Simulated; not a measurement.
With the unnamed program at the r²SCAN level (PAW), Fe in the bcc (W type) structure (Im-3m) relaxes to a = 2.866 Å.

Electronic character: metallic (no gap). The magnetic state found is ferromagnetic. The net moment is 2.65 μB per atom.

The bulk modulus is 176 GPa. The relaxed-ion elastic constants in GPa are C11 = 220, C12 = 150, C44 = 99.4. The elastic constants imply a Debye temperature near 423 K.

Measured, for comparison: a (Å) 2.853 [static lattice; 0 K; as given in Daniel Mejia-Rodriguez, S. B. Trickey, Physical review. B. (2018), arXiv:1807.09216] against 2.866; B₀ (GPa) 174 [static lattice; 0 K; as given in H. Levämäki, M. P. J. Punkkinen, K. Kokko et al., Physical Review B (2014), arXiv:1402.3671] against 176; C11 (GPa) 243 [0 K or low temperature; 4 K; as given in Xianwei Sha, R. E. Cohen, Physical Review B (2006), arXiv:cond-mat/0612308] against 220. The calculation is for a static lattice.

The r²SCAN relaxation kept the symmetry of its start. Magnetic state: ferromagnetic, chosen from 2 collinear starts compared on coarse meshes (ties went to the first, and starts can fall back to one state), not a proven ground state. Textbook magnetic order: ferromagnetic. Other orbital occupations within this spin state were not tried. For itinerant 3d metals, meta-GGAs of the SCAN family and hybrids are commonly reported to give too large moments. As this level gives no gap, shear constants depend on the k-mesh and smearing (Fermi–Dirac, 0.1 eV here).

Potentials: the later of the program's two PAW sets.
